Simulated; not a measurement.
# N₂ (singlet): wB97M-V, B2PLYP over a scan of the distance N1–N2, 6-31G

How well do these functionals follow the top wave-function level for N₂ (singlet) over a scan of the distance N1–N2?

Program: an electronic-structure code, Gaussian basis. Level of theory: 6-31G, all electrons in the functionals, frozen cores in the correlation of double hybrids and RPA. These are calculated values, not measurements.

To be run: wB97M-V, B2PLYP, at 0.854 Å; 0.997 Å; 1.089 Å; 1.201 Å; 1.349 Å; 1.521 Å; 1.708 Å; 1.988 Å; 2.428 Å; 2.972 Å; 3.784 Å.

23 further runs of the same task are left out: 15 that didn't finish, 8 set aside as unsound or not needed.

## 1. The system

The geometry derives from a PBE0/def2-TZVP stationary point (not a proven minimum). One bond is set to the value named and the two fragments are kept rigid.

2 atoms, charge 0, spin multiplicity 1.

Atoms are counted from 1 here; the program's logs count them from 0.

Bond lengths: N1–N2 1.089 Å.

No dispersion term is added; wB97M-V holds VV10 nonlocal correlation.

The geometry shown and the zero of energy belong to the point 1.089 Å. The yardstick, FCI, and other wave-function levels (R restricted, U unrestricted, valence and pair active spaces) come from earlier runs.

## 2. wB97M-V, 0.854 Å

in.yaml

```yaml
crystal:
  periodic: [false, false, false]
  atoms:
    - {symbol: N, position_ang: [0.000000, 0.000000, 0.000000]}
    - {symbol: N, position_ang: [0.000000, 0.000000, 0.854000]}
basis:
  gaussian: {orbitals: 6-31G}
hamiltonian: {xc: {name: wB97M-V}}
output: {orbitals: {seedname: orbitals}}
```

Launch:

```
> dft run in.yaml --threads 1 --pin off --events-out ev --progress --plain --max-ram 2393MiB
```

What it wrote, cut to the lines that bear on the results:

```text
Functional definition: wB97M-V
  name "wB97M-V"
  cite "Mardirossian & Head-Gordon, J. Chem. Phys. 144, 214110 (2016) doi:10.1063/1.4952647"
  cite "Becke, J. Chem. Phys. 107, 8554 (1997) doi:10.1063/1.475007"
  cite "Vydrov & Van Voorhis, J. Chem. Phys. 133, 244103 (2010) doi:10.1063/1.3521275"
  # Of w^i u^j: cxij and so on, Table III.
[...]
  gx(w, u) = 1 - cx + cx01*u + cx10*w
  gss(w, u) = css00 + css04*u^4 + css10*w + css20*w^2 + css43*w^4*u^3
  gos(w, u) = cos00 + cos10*w + (cos20 + cos21*u)*w^2 + (cos60 + cos61*u)*w^6
[...]
      + integral(e_c_pw_mod_opposite_spin*gos(b97_w_opposite, b97_u_opposite)) + vv10(b, c)
266 factors; integrals over basis functions are off by at most 7.1e-5 eV
78 factors; integrals over basis functions are off by at most 2.6e-6 eV
[...]
a density is far from that of the atoms, so the factors are made again for it
294 factors; integrals over basis functions are off by at most 2.4e-5 eV
78 factors; integrals over basis functions are off by at most 1.3e-6 eV
[...]
mean field -2968.38182571 eV, -109.0860200532 hartree, gradient 1.4e-5 eV, S^2 0.000000; 0 other end points of the search recorded, 0 dependent functions left out
reference -2968.38183720 eV, -109.0860204755 hartree; 7, 7 occupied and 11, 11 virtual orbitals, 294 factors
Total energy: -2968.38183720 eV, -109.0860204755 hartree
```

Run time: 1.2 s. Hardware: 1 thread of Arm Neoverse V1, shared host.

## 3. wB97M-V, 0.997 Å

in.yaml

```yaml
crystal:
  periodic: [false, false, false]
  atoms:
    - {symbol: N, position_ang: [0.000000, 0.000000, 0.000000]}
    - {symbol: N, position_ang: [0.000000, 0.000000, 0.997000]}
basis:
  gaussian: {orbitals: 6-31G}
hamiltonian: {xc: {name: wB97M-V}}
output: {forces: true, orbitals: {seedname: orbitals}}
```

The command is unchanged.

What it wrote, cut to the lines that bear on the results:

```text
Functional definition: wB97M-V
  name "wB97M-V"
  cite "Mardirossian & Head-Gordon, J. Chem. Phys. 144, 214110 (2016) doi:10.1063/1.4952647"
  cite "Becke, J. Chem. Phys. 107, 8554 (1997) doi:10.1063/1.475007"
  cite "Vydrov & Van Voorhis, J. Chem. Phys. 133, 244103 (2010) doi:10.1063/1.3521275"
  # Of w^i u^j: cxij and so on, Table III.
[...]
  gx(w, u) = 1 - cx + cx01*u + cx10*w
  gss(w, u) = css00 + css04*u^4 + css10*w + css20*w^2 + css43*w^4*u^3
  gos(w, u) = cos00 + cos10*w + (cos20 + cos21*u)*w^2 + (cos60 + cos61*u)*w^6
[...]
      + integral(e_c_pw_mod_opposite_spin*gos(b97_w_opposite, b97_u_opposite)) + vv10(b, c)
268 factors; integrals over basis functions are off by at most 1.0e-4 eV
78 factors; integrals over basis functions are off by at most 2.8e-6 eV
[...]
mean field -2976.82939578 eV, -109.3964625275 hartree, gradient 6.4e-6 eV, S^2 0.000000; 0 other end points of the search recorded, 0 dependent functions left out
[...]
reference -2976.82940758 eV, -109.3964629611 hartree; 7, 7 occupied and 11, 11 virtual orbitals, 268 factors
Total energy: -2976.82940758 eV, -109.3964629611 hartree
Atom 0 at     0.000000     0.000000     0.000000 Å, force     0.000000     0.000000   -26.858673 eV/Å
Atom 1 at     0.000000     0.000000     0.997000 Å, force    -0.000000     0.000000    26.858673 eV/Å
Dipole moment:    -0.000000    -0.000000    -0.000000 e Å
```

Wall time 0.9 s (1 thread of Arm Neoverse V1, shared host).

## 4. wB97M-V, 1.089 Å

Changes to in.yaml since step 3:

```diff
@@ -4,3 +4,3 @@
     - {symbol: N, position_ang: [0.000000, 0.000000, 0.000000]}
-    - {symbol: N, position_ang: [0.000000, 0.000000, 0.997000]}
+    - {symbol: N, position_ang: [0.000000, 0.000000, 1.089486]}
 basis:
```

Same command.

What it wrote, cut to the lines that bear on the results:

```text
Functional definition: wB97M-V
  name "wB97M-V"
  cite "Mardirossian & Head-Gordon, J. Chem. Phys. 144, 214110 (2016) doi:10.1063/1.4952647"
  cite "Becke, J. Chem. Phys. 107, 8554 (1997) doi:10.1063/1.475007"
  cite "Vydrov & Van Voorhis, J. Chem. Phys. 133, 244103 (2010) doi:10.1063/1.3521275"
  # Of w^i u^j: cxij and so on, Table III.
[...]
  gx(w, u) = 1 - cx + cx01*u + cx10*w
  gss(w, u) = css00 + css04*u^4 + css10*w + css20*w^2 + css43*w^4*u^3
  gos(w, u) = cos00 + cos10*w + (cos20 + cos21*u)*w^2 + (cos60 + cos61*u)*w^6
[...]
      + integral(e_c_pw_mod_opposite_spin*gos(b97_w_opposite, b97_u_opposite)) + vv10(b, c)
268 factors; integrals over basis functions are off by at most 1.3e-4 eV
78 factors; integrals over basis functions are off by at most 2.7e-6 eV
[...]
mean field -2978.15660684 eV, -109.4452366345 hartree, gradient 1.9e-5 eV, S^2 0.000000; 0 other end points of the search recorded, 0 dependent functions left out
[...]
reference -2978.15661880 eV, -109.4452370737 hartree; 7, 7 occupied and 11, 11 virtual orbitals, 268 factors
Total energy: -2978.15661880 eV, -109.4452370737 hartree
Atom 0 at     0.000000     0.000000     0.000000 Å, force    -0.000000     0.000000    -4.139369 eV/Å
Atom 1 at     0.000000     0.000000     1.089486 Å, force     0.000000    -0.000000     4.139369 eV/Å
Dipole moment:     0.000000    -0.000000    -0.000000 e Å
```

It took 0.9 s on 1 thread of Arm Neoverse V1, shared host.

## 5. wB97M-V, 1.201 Å

in.yaml

```yaml
crystal:
  periodic: [false, false, false]
  atoms:
    - {symbol: N, position_ang: [0.000000, 0.000000, 0.000000]}
    - {symbol: N, position_ang: [0.000000, 0.000000, 1.201000]}
basis:
  gaussian: {orbitals: 6-31G}
magnetization: {spin_polarized: true, initial_magnetization: 0}
hamiltonian: {xc: {name: wB97M-V}}
output: {orbitals: {seedname: orbitals}}
```

Same command.

What it wrote, cut to the lines that bear on the results:

```text
Functional definition: wB97M-V
  name "wB97M-V"
  cite "Mardirossian & Head-Gordon, J. Chem. Phys. 144, 214110 (2016) doi:10.1063/1.4952647"
  cite "Becke, J. Chem. Phys. 107, 8554 (1997) doi:10.1063/1.475007"
  cite "Vydrov & Van Voorhis, J. Chem. Phys. 133, 244103 (2010) doi:10.1063/1.3521275"
  # Of w^i u^j: cxij and so on, Table III.
[...]
  gx(w, u) = 1 - cx + cx01*u + cx10*w
  gss(w, u) = css00 + css04*u^4 + css10*w + css20*w^2 + css43*w^4*u^3
  gos(w, u) = cos00 + cos10*w + (cos20 + cos21*u)*w^2 + (cos60 + cos61*u)*w^6
[...]
      + integral(e_c_pw_mod_opposite_spin*gos(b97_w_opposite, b97_u_opposite)) + vv10(b, c)
269 factors; integrals over basis functions are off by at most 5.2e-5 eV
78 factors; integrals over basis functions are off by at most 2.8e-6 eV
[...]
mean field -2977.75805487 eV, -109.4305901194 hartree, gradient 3.8e-6 eV, S^2 0.000000; 0 other end points of the search recorded, 0 dependent functions left out
reference -2977.75806699 eV, -109.4305905648 hartree; 7, 7 occupied and 11, 11 virtual orbitals, 269 factors
Total energy: -2977.75806699 eV, -109.4305905648 hartree
```

Run time: 1.1 s. Hardware: 1 thread of Arm Neoverse V1, shared host.

From the report: ⟨S²⟩ of the determinant 0.000 (pure singlet: 0.00).

From 1.089 Å: +9.2 kcal/mol.

## 6. wB97M-V, 1.349 Å

Changes to in.yaml since step 5:

```diff
@@ -4,3 +4,3 @@
     - {symbol: N, position_ang: [0.000000, 0.000000, 0.000000]}
-    - {symbol: N, position_ang: [0.000000, 0.000000, 1.201000]}
+    - {symbol: N, position_ang: [0.000000, 0.000000, 1.349000]}
 basis:
```

Launched as before.

What it wrote, cut to the lines that bear on the results:

```text
Functional definition: wB97M-V
  name "wB97M-V"
  cite "Mardirossian & Head-Gordon, J. Chem. Phys. 144, 214110 (2016) doi:10.1063/1.4952647"
  cite "Becke, J. Chem. Phys. 107, 8554 (1997) doi:10.1063/1.475007"
  cite "Vydrov & Van Voorhis, J. Chem. Phys. 133, 244103 (2010) doi:10.1063/1.3521275"
  # Of w^i u^j: cxij and so on, Table III.
[...]
  gx(w, u) = 1 - cx + cx01*u + cx10*w
  gss(w, u) = css00 + css04*u^4 + css10*w + css20*w^2 + css43*w^4*u^3
  gos(w, u) = cos00 + cos10*w + (cos20 + cos21*u)*w^2 + (cos60 + cos61*u)*w^6
[...]
      + integral(e_c_pw_mod_opposite_spin*gos(b97_w_opposite, b97_u_opposite)) + vv10(b, c)
269 factors; integrals over basis functions are off by at most 5.3e-5 eV
78 factors; integrals over basis functions are off by at most 3.2e-6 eV
[...]
mean field -2975.79285571 eV, -109.3583703826 hartree, gradient 9.3e-6 eV, S^2 0.000000; 1 other end points of the search recorded, 0 dependent functions left out
reference -2975.79286807 eV, -109.3583708366 hartree; 7, 7 occupied and 11, 11 virtual orbitals, 269 factors
Total energy: -2975.79286807 eV, -109.3583708366 hartree
```

Wall time 1.2 s (1 thread of Arm Neoverse V1, shared host).

From the report: ⟨S²⟩ of the determinant 0.000 (pure singlet: 0.00).

From 1.089 Å: +54.5 kcal/mol.

## 7. wB97M-V, 1.521 Å

Changes to in.yaml since step 6:

```diff
@@ -4,3 +4,3 @@
     - {symbol: N, position_ang: [0.000000, 0.000000, 0.000000]}
-    - {symbol: N, position_ang: [0.000000, 0.000000, 1.349000]}
+    - {symbol: N, position_ang: [0.000000, 0.000000, 1.521000]}
 basis:
```

Same command.

What it wrote, cut to the lines that bear on the results:

```text
Functional definition: wB97M-V
  name "wB97M-V"
  cite "Mardirossian & Head-Gordon, J. Chem. Phys. 144, 214110 (2016) doi:10.1063/1.4952647"
  cite "Becke, J. Chem. Phys. 107, 8554 (1997) doi:10.1063/1.475007"
  cite "Vydrov & Van Voorhis, J. Chem. Phys. 133, 244103 (2010) doi:10.1063/1.3521275"
  # Of w^i u^j: cxij and so on, Table III.
[...]
  gx(w, u) = 1 - cx + cx01*u + cx10*w
  gss(w, u) = css00 + css04*u^4 + css10*w + css20*w^2 + css43*w^4*u^3
  gos(w, u) = cos00 + cos10*w + (cos20 + cos21*u)*w^2 + (cos60 + cos61*u)*w^6
[...]
      + integral(e_c_pw_mod_opposite_spin*gos(b97_w_opposite, b97_u_opposite)) + vv10(b, c)
267 factors; integrals over basis functions are off by at most 6.7e-5 eV
78 factors; integrals over basis functions are off by at most 3.1e-6 eV
[...]
mean field -2973.27649664 eV, -109.2658958925 hartree, gradient 5.3e-5 eV, S^2 0.788261; 3 other end points of the search recorded, 0 dependent functions left out
reference -2973.27650919 eV, -109.2658963537 hartree; 7, 7 occupied and 11, 11 virtual orbitals, 267 factors
Total energy: -2973.27650919 eV, -109.2658963537 hartree
```

Run time: 3.2 s. Hardware: 1 thread of Arm Neoverse V1, shared host.

From the report: ⟨S²⟩ of the determinant 0.788 (pure singlet: 0.00). The determinant is far from a pure spin state, so its energy mixes those of several spin states (harmless only where they are near-degenerate, as at dissociation).

From 1.089 Å: +112.5 kcal/mol.

## 8. wB97M-V, 1.708 Å

Changes to in.yaml since step 7:

```diff
@@ -4,3 +4,3 @@
     - {symbol: N, position_ang: [0.000000, 0.000000, 0.000000]}
-    - {symbol: N, position_ang: [0.000000, 0.000000, 1.521000]}
+    - {symbol: N, position_ang: [0.000000, 0.000000, 1.708000]}
 basis:
```

Same command.

What it wrote, cut to the lines that bear on the results:

```text
Functional definition: wB97M-V
  name "wB97M-V"
  cite "Mardirossian & Head-Gordon, J. Chem. Phys. 144, 214110 (2016) doi:10.1063/1.4952647"
  cite "Becke, J. Chem. Phys. 107, 8554 (1997) doi:10.1063/1.475007"
  cite "Vydrov & Van Voorhis, J. Chem. Phys. 133, 244103 (2010) doi:10.1063/1.3521275"
  # Of w^i u^j: cxij and so on, Table III.
[...]
  gx(w, u) = 1 - cx + cx01*u + cx10*w
  gss(w, u) = css00 + css04*u^4 + css10*w + css20*w^2 + css43*w^4*u^3
  gos(w, u) = cos00 + cos10*w + (cos20 + cos21*u)*w^2 + (cos60 + cos61*u)*w^6
[...]
      + integral(e_c_pw_mod_opposite_spin*gos(b97_w_opposite, b97_u_opposite)) + vv10(b, c)
264 factors; integrals over basis functions are off by at most 2.2e-4 eV
78 factors; integrals over basis functions are off by at most 2.6e-6 eV
[...]
mean field -2971.67088540 eV, -109.2068907677 hartree, gradient 1.5e-5 eV, S^2 1.604112; 4 other end points of the search recorded, 0 dependent functions left out
reference -2971.67089813 eV, -109.2068912356 hartree; 7, 7 occupied and 11, 11 virtual orbitals, 264 factors
Total energy: -2971.67089813 eV, -109.2068912356 hartree
```

It took 3.8 s on 1 thread of Arm Neoverse V1, shared host.

From the report: ⟨S²⟩ of the determinant 1.604 (pure singlet: 0.00). The determinant is far from a pure spin state, so its energy mixes those of several spin states (harmless only where they are near-degenerate, as at dissociation).

From 1.089 Å: +149.6 kcal/mol.

## 9. wB97M-V, 1.988 Å

Changes to in.yaml since step 8:

```diff
@@ -4,3 +4,3 @@
     - {symbol: N, position_ang: [0.000000, 0.000000, 0.000000]}
-    - {symbol: N, position_ang: [0.000000, 0.000000, 1.708000]}
+    - {symbol: N, position_ang: [0.000000, 0.000000, 1.988000]}
 basis:
```

Same command.

What it wrote, cut to the lines that bear on the results:

```text
Functional definition: wB97M-V
  name "wB97M-V"
  cite "Mardirossian & Head-Gordon, J. Chem. Phys. 144, 214110 (2016) doi:10.1063/1.4952647"
  cite "Becke, J. Chem. Phys. 107, 8554 (1997) doi:10.1063/1.475007"
  cite "Vydrov & Van Voorhis, J. Chem. Phys. 133, 244103 (2010) doi:10.1063/1.3521275"
  # Of w^i u^j: cxij and so on, Table III.
[...]
  gx(w, u) = 1 - cx + cx01*u + cx10*w
  gss(w, u) = css00 + css04*u^4 + css10*w + css20*w^2 + css43*w^4*u^3
  gos(w, u) = cos00 + cos10*w + (cos20 + cos21*u)*w^2 + (cos60 + cos61*u)*w^6
[...]
      + integral(e_c_pw_mod_opposite_spin*gos(b97_w_opposite, b97_u_opposite)) + vv10(b, c)
264 factors; integrals over basis functions are off by at most 1.2e-4 eV
78 factors; integrals over basis functions are off by at most 3.2e-6 eV
[...]
mean field -2970.58330051 eV, -109.1669227599 hartree, gradient 1.7e-5 eV, S^2 2.351782; 6 other end points of the search recorded, 0 dependent functions left out
reference -2970.58331355 eV, -109.1669232392 hartree; 7, 7 occupied and 11, 11 virtual orbitals, 264 factors
Total energy: -2970.58331355 eV, -109.1669232392 hartree
```

It took 4.1 s on 1 thread of Arm Neoverse V1, shared host.

From the report: ⟨S²⟩ of the determinant 2.352 (pure singlet: 0.00). The determinant is far from a pure spin state, so its energy mixes those of several spin states (harmless only where they are near-degenerate, as at dissociation).

From 1.089 Å: +174.6 kcal/mol.

## 10. wB97M-V, 2.428 Å

in.yaml

```yaml
crystal:
  periodic: [false, false, false]
  atoms:
    - {symbol: N, position_ang: [0.000000, 0.000000, 0.000000]}
    - {symbol: N, position_ang: [0.000000, 0.000000, 2.428000]}
basis:
  gaussian: {orbitals: 6-31G}
magnetization: {spin_polarized: true, initial_magnetization: 0}
hamiltonian: {xc: {name: wB97M-V}}
output: {forces: true, orbitals: {seedname: orbitals}}
```

The command is unchanged.

What it wrote, cut to the lines that bear on the results:

```text
Functional definition: wB97M-V
  name "wB97M-V"
  cite "Mardirossian & Head-Gordon, J. Chem. Phys. 144, 214110 (2016) doi:10.1063/1.4952647"
  cite "Becke, J. Chem. Phys. 107, 8554 (1997) doi:10.1063/1.475007"
  cite "Vydrov & Van Voorhis, J. Chem. Phys. 133, 244103 (2010) doi:10.1063/1.3521275"
  # Of w^i u^j: cxij and so on, Table III.
[...]
  gx(w, u) = 1 - cx + cx01*u + cx10*w
  gss(w, u) = css00 + css04*u^4 + css10*w + css20*w^2 + css43*w^4*u^3
  gos(w, u) = cos00 + cos10*w + (cos20 + cos21*u)*w^2 + (cos60 + cos61*u)*w^6
[...]
      + integral(e_c_pw_mod_opposite_spin*gos(b97_w_opposite, b97_u_opposite)) + vv10(b, c)
264 factors; integrals over basis functions are off by at most 2.3e-4 eV
78 factors; integrals over basis functions are off by at most 2.9e-6 eV
[...]
mean field -2970.13950510 eV, -109.1506135795 hartree, gradient 2.3e-5 eV, S^2 2.847388; 6 other end points of the search recorded, 0 dependent functions left out
[...]
reference -2970.13951871 eV, -109.1506140798 hartree; 7, 7 occupied and 11, 11 virtual orbitals, 264 factors
Total energy: -2970.13951871 eV, -109.1506140798 hartree
Atom 0 at     0.000000     0.000000     0.000000 Å, force    -0.000000    -0.000000     0.427901 eV/Å
Atom 1 at     0.000000     0.000000     2.428000 Å, force    -0.000000     0.000000    -0.427901 eV/Å
Dipole moment:    -0.000000    -0.000000    -0.000000 e Å
```

It took 4.4 s on 1 thread of Arm Neoverse V1, shared host.

From the report: ⟨S²⟩ of the determinant 2.847 (pure singlet: 0.00). The determinant is far from a pure spin state, so its energy mixes those of several spin states (harmless only where they are near-degenerate, as at dissociation).

From 1.089 Å: +184.9 kcal/mol.

## 11. wB97M-V, 2.972 Å

in.yaml

```yaml
crystal:
  periodic: [false, false, false]
  atoms:
    - {symbol: N, position_ang: [0.000000, 0.000000, 0.000000]}
    - {symbol: N, position_ang: [0.000000, 0.000000, 2.972000]}
basis:
  gaussian: {orbitals: 6-31G}
magnetization: {spin_polarized: true, initial_magnetization: 0}
hamiltonian: {xc: {name: wB97M-V}}
output: {orbitals: {seedname: orbitals}}
```

Same command.

What it wrote, cut to the lines that bear on the results:

```text
Functional definition: wB97M-V
  name "wB97M-V"
  cite "Mardirossian & Head-Gordon, J. Chem. Phys. 144, 214110 (2016) doi:10.1063/1.4952647"
  cite "Becke, J. Chem. Phys. 107, 8554 (1997) doi:10.1063/1.475007"
  cite "Vydrov & Van Voorhis, J. Chem. Phys. 133, 244103 (2010) doi:10.1063/1.3521275"
  # Of w^i u^j: cxij and so on, Table III.
[...]
  gx(w, u) = 1 - cx + cx01*u + cx10*w
  gss(w, u) = css00 + css04*u^4 + css10*w + css20*w^2 + css43*w^4*u^3
  gos(w, u) = cos00 + cos10*w + (cos20 + cos21*u)*w^2 + (cos60 + cos61*u)*w^6
[...]
      + integral(e_c_pw_mod_opposite_spin*gos(b97_w_opposite, b97_u_opposite)) + vv10(b, c)
264 factors; integrals over basis functions are off by at most 2.1e-4 eV
78 factors; integrals over basis functions are off by at most 3.1e-6 eV
[...]
mean field -2970.00767011 eV, -109.1457687330 hartree, gradient 8.4e-6 eV, S^2 2.977201; 5 other end points of the search recorded, 0 dependent functions left out
reference -2970.00768446 eV, -109.1457692603 hartree; 7, 7 occupied and 11, 11 virtual orbitals, 264 factors
Total energy: -2970.00768446 eV, -109.1457692603 hartree
```

Wall time 5.5 s (1 thread of Arm Neoverse V1, shared host).

From the report: ⟨S²⟩ of the determinant 2.977 (pure singlet: 0.00). The determinant is far from a pure spin state, so its energy mixes those of several spin states (harmless only where they are near-degenerate, as at dissociation).

From 1.089 Å: +187.9 kcal/mol.

## 12. wB97M-V, 3.784 Å

in.yaml

```yaml
crystal:
  periodic: [false, false, false]
  atoms:
    - {symbol: N, position_ang: [0.000000, 0.000000, 0.000000]}
    - {symbol: N, position_ang: [0.000000, 0.000000, 3.784000]}
basis:
  gaussian: {orbitals: 6-31G}
magnetization: {spin_polarized: true, initial_magnetization: 0}
hamiltonian: {xc: {name: wB97M-V}}
output: {forces: true, orbitals: {seedname: orbitals}}
```

Same command.

What it wrote, cut to the lines that bear on the results:

```text
Functional definition: wB97M-V
  name "wB97M-V"
  cite "Mardirossian & Head-Gordon, J. Chem. Phys. 144, 214110 (2016) doi:10.1063/1.4952647"
  cite "Becke, J. Chem. Phys. 107, 8554 (1997) doi:10.1063/1.475007"
  cite "Vydrov & Van Voorhis, J. Chem. Phys. 133, 244103 (2010) doi:10.1063/1.3521275"
  # Of w^i u^j: cxij and so on, Table III.
[...]
  gx(w, u) = 1 - cx + cx01*u + cx10*w
  gss(w, u) = css00 + css04*u^4 + css10*w + css20*w^2 + css43*w^4*u^3
  gos(w, u) = cos00 + cos10*w + (cos20 + cos21*u)*w^2 + (cos60 + cos61*u)*w^6
[...]
      + integral(e_c_pw_mod_opposite_spin*gos(b97_w_opposite, b97_u_opposite)) + vv10(b, c)
264 factors; integrals over basis functions are off by at most 3.2e-4 eV
78 factors; integrals over basis functions are off by at most 1.7e-6 eV
[...]
mean field -2969.94894837 eV, -109.1436107490 hartree, gradient 6.5e-6 eV, S^2 3.002313; 4 other end points of the search recorded, 0 dependent functions left out
[...]
reference -2969.94896415 eV, -109.1436113288 hartree; 7, 7 occupied and 11, 11 virtual orbitals, 264 factors
Total energy: -2969.94896415 eV, -109.1436113288 hartree
Atom 0 at     0.000000     0.000000     0.000000 Å, force    -0.000000     0.000000     0.032857 eV/Å
Atom 1 at     0.000000     0.000000     3.784000 Å, force     0.000000     0.000000    -0.032857 eV/Å
Dipole moment:    -0.000000     0.000000    -0.000000 e Å
```

It took 15 s on 1 thread of Arm Neoverse V1, shared host.

From the report: ⟨S²⟩ of the determinant 3.002 (pure singlet: 0.00). The determinant is far from a pure spin state, so its energy mixes those of several spin states (harmless only where they are near-degenerate, as at dissociation).

From 1.089 Å: +189.3 kcal/mol.

(Part 1 of 2 ends here.)
